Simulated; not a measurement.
CuCl (zinc blende, F-43m) is relaxed with LDA (plane waves, PAW). What lattice parameters of the conventional cell result?

a = 5.208 Å.

Is it a metal or does it have a gap at this level?

A gap of 0.63 eV, direct.

Measured, for comparison: gap (eV) 3.39 [0 K or low temperature; 2 K; as given in arXiv:1206.3780] against 0.63; a (Å) 5.409 [0 K or low temperature; extrapolated to low temperature; as given in arXiv:1206.3780] against 5.208. The calculation is for a static lattice.

The LDA relaxation kept the symmetry of its start; phonons on a q-mesh show no instability. The run is not spin-polarised.

Potentials: the later of the program's two PAW sets.
